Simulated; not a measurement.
**One shape, several levels: NO (nitric oxide)**

Aim: a comparison of 6 runs (UHF/STO-3G, U-wB97M-V/STO-3G, U-wB97X/STO-3G, USVWN5/STO-3G, UMP2/STO-3G, UCCSD/STO-3G) of NO (nitric oxide). 

Program for the calculation: unnamed code.

32 further runs of the same task are left out: 2 that didn't finish, 30 set aside as unsound or not needed.

**Experimental background.**

Nitric oxide is a stable gaseous radical with a regular $^2\Pi$ ground state, the $^2\Pi_{1/2}$ component lying below $^2\Pi_{3/2}$ [1]. Its electric dipole moment is small, $0.15872 \pm 0.00002$ D, a value quoted from earlier work [1].

The rotational and fine-structure constants come from high-resolution spectroscopy, with $1\sigma$ uncertainties. A joint fit to several isotopologues gives $Y_{01} = 51111.1842 \pm 0.0011$ MHz for $^{14}$N$^{16}$O [1]. This Dunham coefficient is close to, but not identical with, the Born–Oppenheimer equilibrium rotational constant. The same fit gives an equilibrium spin-orbit constant of $3695477.03 \pm 0.21$ MHz [1]. For $^{14}$N$^{18}$O in its vibrational ground state, terahertz measurements at room temperature on gas enriched to 97% in $^{18}$O give $3691991.767 \pm 0.053$ MHz [1]. The two differ by about 3485 MHz, mostly because the second is averaged over zero-point vibration; a calculation at the equilibrium bond length is therefore better compared with the first.

The magnetic hyperfine constants of $^{14}$N, measured in $^{14}$N$^{18}$O ($v=0$), are $a = 84.214 \pm 0.039$ MHz for the nuclear spin-orbital term, $b_F = 22.425 \pm 0.14$ MHz for the Fermi contact term, and $c = -58.871 \pm 0.2$ MHz and $d = 112.585 \pm 0.011$ MHz for the dipolar terms [1]. For $^{17}$O, the joint fit gives $a = -173.0583 \pm 0.01$ MHz, $b_F = -35.460 \pm 0.11$ MHz, $c = 92.871 \pm 0.17$ MHz and $d = -206.1216 \pm 0.007$ MHz [1]. All four signs are reversed between the nuclei, as their magnetic moments have opposite signs.

The quadrupole coupling constants of $^{14}$N in $^{14}$N$^{18}$O are $eQq_1 = -1.837 \pm 0.027$ MHz (axial) and $eQq_2 = 23.76 \pm 0.74$ MHz (perpendicular) [1]. The corresponding $^{17}$O values are $-1.425 \pm 0.047$ MHz and $-30.02 \pm 1.6$ MHz [1].

At the nitrogen K-edge, the static soft X-ray absorption spectrum of the gas, recorded with a high-harmonic source, has a strong peak at 399.8 eV and weak peaks around 407.5 eV [2]. They are assigned, with the help of ab initio calculations, to excitation of a nitrogen 1s electron into the $2\pi$ orbital and into Rydberg orbitals, respectively [2]. The measured spectrum agrees well with a synchrotron reference [2].

Sources

[1] "Terahertz spectroscopy of N$^{18}$O and isotopic invariant fit of several nitric oxide isotopologs" (2014, arXiv:1412.4974)
[2] "Real-time observation of electronic, vibrational, and rotational dynamics in nitric oxide with attosecond soft X-ray pulses at 400 eV" (2019, arXiv:1904.10456)

This is context; the session makes no direct comparison.

## Step 1: The molecule

NO: 2 atoms, total charge 0, spin state doublet. SMILES: `[N]=O`. The O2–N1 distance was set to 2.279 Å, away from the relaxed value.

## Step 2: The energy at UHF/STO-3G (run 1)

The input, job.yaml:

```yaml
crystal:
  periodic: [false, false, false]
  atoms:
    - {symbol: "N", position_ang: [-1.450855, 0.531088, -0.731968]}
    - {symbol: O, position_ang: [0.483620, -0.177030, 0.243990]}
basis:
  gaussian: {orbitals: STO-3G}
magnetization: {spin_polarized: true, initial_magnetization: 1}
hamiltonian: {xc: hf}
accuracy: high
```

Run with:

```
dft run job.yaml --threads 1 --pin off --max-ram 3480MiB --events-out events.jsonl --progress --plain --runs-dir runs
```

The program printed:

```text
Warning: RAYON_NUM_THREADS=1 ignored (pool sized by the plan → 1); use --threads N
Functional definition: HF
  name "HF"
  exchange = exact_x
  correlation = 0
148 factors; integrals over basis functions are off by at most 2.0e-8 eV
mean field evaluation 1: about -3426.8026 eV, gradient 4.1e1 eV
mean field evaluation 2: about -3426.8142 eV, gradient 4.1e1 eV
mean field evaluation 4: about -3414.0073 eV, gradient 2.4e1 eV
mean field evaluation 8: about -3457.4961 eV, gradient 1.6e1 eV
mean field evaluation 16: about -3462.1109 eV, gradient 5.3e-7 eV
mean field evaluation 32: about -3466.6672 eV, gradient 1.7e-2 eV
mean field evaluation 64: about -3470.0800 eV, gradient 3.3e-5 eV
mean field evaluation 96: about -3466.2298 eV, gradient 8.5e-1 eV
mean field evaluation 128: about -3461.8565 eV, gradient 1.1e1 eV
mean field -3470.07995742 eV, -127.5230863304 hartree, gradient 8.7e-8 eV, S^2 2.711646; 8 other end points of the search recorded, 0 dependent functions left out
reference -3470.07995742 eV, -127.5230863304 hartree; 8, 7 occupied and 2, 3 virtual orbitals, 148 factors
Total energy: -3470.07995742 eV, -127.5230863304 hartree
```

Run time: 0.16 s. Hardware: 1 thread of Arm Neoverse V1, shared host.

## Step 3: A single-point energy at U-wB97M-V/STO-3G (run 2)

The input, in.yaml:

```yaml
crystal:
  periodic: [false, false, false]
  atoms:
    - {symbol: "N", position_ang: [-1.450855, 0.531088, -0.731968]}
    - {symbol: O, position_ang: [0.483620, -0.177030, 0.243990]}
basis:
  gaussian:
    orbitals: STO-3G
magnetization:
  spin_polarized: true
  initial_magnetization: 1
hamiltonian:
  xc: {name: wB97M-V}
accuracy: high
```

Run with:

```
dft run in.yaml --threads 1 --pin off --max-ram 3480MiB --events-out events.jsonl --progress --plain --runs-dir runs
```

The program printed:

```text
Warning: RAYON_NUM_THREADS=1 ignored (pool sized by the plan → 1); use --threads N
Functional definition: wB97M-V
  name "wB97M-V"
  parameter omega = 0.3/bohr
  parameter cx = 0.15
  parameter cx01 = 1.007
  parameter cx10 = 0.259
  parameter css00 = 0.443
  parameter css04 = -1.437
  parameter css10 = -4.535
  parameter css20 = -3.390
  parameter css43 = 4.278
  parameter cos00 = 1.000
  parameter cos10 = 1.358
  parameter cos20 = 2.924
  parameter cos21 = -8.812
  parameter cos60 = -1.390
  parameter cos61 = 9.142
  parameter b = 6.0
  parameter c = 0.01
  gx(w, u) = 1 - cx + cx01*u + cx10*w
  gss(w, u) = css00 + css04*u^4 + css10*w + css20*w^2 + css43*w^4*u^3
  gos(w, u) = cos00 + cos10*w + (cos20 + cos21*u)*w^2 + (cos60 + cos61*u)*w^6
  exchange = spin_sum(e_x_unif_sr(omega)*gx(b97_w, b97_u_x)) + cx*exact_x_sr(omega) + exact_x_lr(omega)
  correlation = spin_sum(e_c_pw_mod_same_spin*gss(b97_w, b97_u_same))
      + integral(e_c_pw_mod_opposite_spin*gos(b97_w_opposite, b97_u_opposite)) + vv10(b, c)
148 factors; integrals over basis functions are off by at most 2.0e-8 eV
89 factors; integrals over basis functions are off by at most 6.5e-10 eV
mean field evaluation 1: about -3448.9993 eV, gradient 4.9e1 eV
mean field evaluation 2: about -3356.9667 eV, gradient 3.4e1 eV
mean field evaluation 4: about -3426.7574 eV, gradient 2.5e1 eV
mean field evaluation 8: about -3476.4149 eV, gradient 5.1e0 eV
mean field evaluation 16: about -3481.5271 eV, gradient 8.3e-9 eV
mean field evaluation 32: about -3481.5271 eV, gradient 3.9e-7 eV
mean field -3481.52705391 eV, -127.9437593676 hartree, gradient 1.3e-8 eV, S^2 2.620276; 2 other end points of the search recorded, 0 dependent functions left out
reference -3481.52705481 eV, -127.9437594004 hartree; 8, 7 occupied and 2, 3 virtual orbitals, 148 factors
Total energy: -3481.52705481 eV, -127.9437594004 hartree
```

It took 9.9 s on 1 thread of Arm Neoverse V1, shared host; peak memory 0.25 GiB.

Runs 3 to 4 aren't shown in full; the table further down has their settings and results.

## Step 4: A single-point energy at UMP2/STO-3G (run 5)

The input, in.yaml:

```yaml
crystal:
  periodic: [false, false, false]
  atoms:
    - {symbol: N, position_ang: [-1.450855, 0.531088, -0.731968]}
    - {symbol: O, position_ang: [0.483620, -0.177030, 0.243990]}
basis:
  gaussian:
    orbitals: STO-3G
magnetization:
  spin_polarized: true
  initial_magnetization: 1
correlation:
  method: mp2
  frozen_orbitals: {"N": 1, O: 1}
accuracy: high
```

Run with:

```
dft run in.yaml --threads 1 --pin off --max-ram 3480MiB --events-out events.jsonl --progress --plain --runs-dir runs
```

The program printed:

```text
Warning: RAYON_NUM_THREADS=1 ignored (pool sized by the plan → 1); use --threads N
Functional definition: HF
  name "HF"
  exchange = exact_x
  correlation = 0
148 factors; integrals over basis functions are off by at most 2.0e-8 eV
mean field evaluation 1: about -3426.8026 eV, gradient 4.1e1 eV
mean field evaluation 2: about -3426.8142 eV, gradient 4.1e1 eV
mean field evaluation 4: about -3414.0073 eV, gradient 2.4e1 eV
mean field evaluation 8: about -3457.4961 eV, gradient 1.6e1 eV
mean field evaluation 16: about -3462.1109 eV, gradient 5.3e-7 eV
mean field evaluation 32: about -3466.6672 eV, gradient 1.7e-2 eV
mean field evaluation 64: about -3470.0800 eV, gradient 3.3e-5 eV
mean field evaluation 96: about -3469.8231 eV, gradient 9.0e-6 eV
mean field evaluation 128: about -3426.8021 eV, gradient 4.1e1 eV
mean field -3470.07995742 eV, -127.5230863304 hartree, gradient 8.7e-8 eV, S^2 2.711646; 13 other end points of the search recorded, 0 dependent functions left out
2 core orbitals not correlated: weight in the atoms' cores, before any rotation towards them, 1.000 or more for the frozen orbitals, at most 0.000 for the correlated occupied ones
reference -3470.07995742 eV, -127.5230863304 hartree; 6, 5 occupied and 2, 3 virtual orbitals, 148 factors
second order -0.01124693 eV of doubles, -0.00000000 eV of singles
Total energy: -3470.09120435 eV, -127.5234996476 hartree
```

Run time: 0.18 s. Hardware: 1 thread of Arm Neoverse V1, shared host.

## Step 5: The energy at UCCSD/STO-3G (run 6)

The input, job.yaml:

```yaml
crystal:
  periodic: [false, false, false]
  atoms:
    - {symbol: "N", position_ang: [-1.450855, 0.531088, -0.731968]}
    - {symbol: O, position_ang: [0.483620, -0.177030, 0.243990]}
basis:
  gaussian:
    orbitals: STO-3G
correlation:
  method: ccsd
  frozen_orbitals: {"N": 1, O: 1}
total_charge: 0
accuracy: high
magnetization:
  spin_polarized: true
  initial_magnetization: 1
scf:
  omitted_lower_state_checks: [cluster_reference, increment]
```

Run with:

```
dft run job.yaml --threads 1 --pin off --max-ram 3480MiB --events-out events.jsonl --progress --plain --runs-dir runs
```

The program printed:

```text
Warning: RAYON_NUM_THREADS=1 ignored (pool sized by the plan → 1); use --threads N
[... 16 lines left out ...]
2 core orbitals not correlated: weight in the atoms' cores, before any rotation towards them, 1.000 or more for the frozen orbitals, at most 0.000 for the correlated occupied ones
[... 87 lines left out ...]
Total energy: -3470.18422643 eV, -127.5269181459 hartree
Checks for a lower state left out: cluster_reference, increment
```

It took 0.38 s on 1 thread of Arm Neoverse V1, shared host.

## Step 6: The series

| run | level | frozen core orbitals | energy (Eh) | ⟨S²⟩ | wall time |
| --- | --- | --- | --- | --- | --- |
| 1 | UHF/STO-3G | – | -127.523086 | 2.712 | 0.16 s |
| 2 | U-wB97M-V/STO-3G | – | -127.943759 | 2.620 | 9.9 s |
| 3 | U-wB97X/STO-3G | – | -127.938432 | 2.633 | 4.8 s |
| 4 | USVWN5/STO-3G | – | -126.884701 | 2.389 | 1.3 s |
| 5 | UMP2/STO-3G | 2 | -127.523500 | 2.712 | 0.18 s |
| 6 | UCCSD/STO-3G | 2 | -127.526918 | 2.712 | 0.38 s |

## Step 7: Outcome

```
                                          quantity          value
                               run 6: total energy  -127.52692 Eh
run 6: correlation energy (2 core orbitals frozen)       -3.8 mEh
          run 6: ⟨S²⟩ of the reference determinant          2.712
                              run 6: T1 diagnostic          0.019
```

Below the UHF energy at the same shape and in the same basis (STO-3G): UMP2 -0.4 mEh; UCCSD -3.8 mEh. Totals of different functionals can't be ranked against each other. In runs 1, 2, 3, 4, 5, 6 the basis is minimal, so the values are rough. Spin contamination of the reference: run 1 ⟨S²⟩ = 2.71, run 5 ⟨S²⟩ = 2.71, run 6 ⟨S²⟩ = 2.71, run 3 ⟨S²⟩ = 2.63, run 2 ⟨S²⟩ = 2.62, run 4 ⟨S²⟩ = 2.39. Where it is this large, the reference is a mixture of spin states, and values that rest on it are in doubt. All runs together took 17 s, the longest 9.9 s.
